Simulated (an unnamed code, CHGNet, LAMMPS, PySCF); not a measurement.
# Rock-salt LiF, cohesive energy

Reference value: 4.46 eV/atom (measured, static lattice: zero-point vibration energy added; as tabulated in Mejia-Rodriguez and Trickey (2018), arXiv:1807.09216).

```csv
level (code),value (eV/atom),cell (Å³/atom),error (eV/atom)
EIM (LAMMPS),4.43,8.11,-0.03
CHGNet-r²SCAN,4.51,7.86,+0.05
LDA (unnamed code),4.93,7.47,+0.47
PBE (PySCF),4.32 ± 0.04,8.40,-0.14
Hartree–Fock (PySCF),3.38 ± 0.05,7.89,-1.08
MP2 (PySCF),4.58 ± 0.1,8.20,+0.12
CCSD(T) (PySCF),4.47 ± 0.1,8.08,+0.01
```

Leaving aside CHGNet-r²SCAN (doubt noted below): Once the reference is moved by up to 0.04 eV/atom (a margin picked here for doubts on the reference and the settings) and values within 0.03 eV/atom count as equal, the nearest by central values can be CCSD(T) (+0.01 eV/atom) or EIM (-0.03 eV/atom); the bars of CCSD(T) and MP2 are wide enough that MP2 can be as near. Farthest off among them: Hartree–Fock (-1.08 eV/atom). Within 0.2 eV/atom by central values: EIM, PBE, MP2, CCSD(T).

Free atoms are spin-polarised, in the lowest state found; at levels without +SOC their spin–orbit coupling is left out.  A ± on a computed value is a rough bar: the spread of its extrapolation, a floor set from checks against published values, or a statistical error. CHGNet-r²SCAN: free atoms can lie outside what these potentials were trained on. Each level is taken at its own relaxed cell. The unnamed code's density-functional and Hartree–Fock values are scalar-relativistic unless marked +SOC, with PAW data made under PBE.

Empirical potentials (EIM) are fitted to chosen data: where that held the value shown, agreement is built in, and what lay outside the fit can be far off. Machine-learned potentials (CHGNet-r²SCAN) are trained on DFT data: a solid inside that data is no test of them.

Differences are worked out from the printed values.

The unnamed code is a quantum-chemistry and plane-wave program.
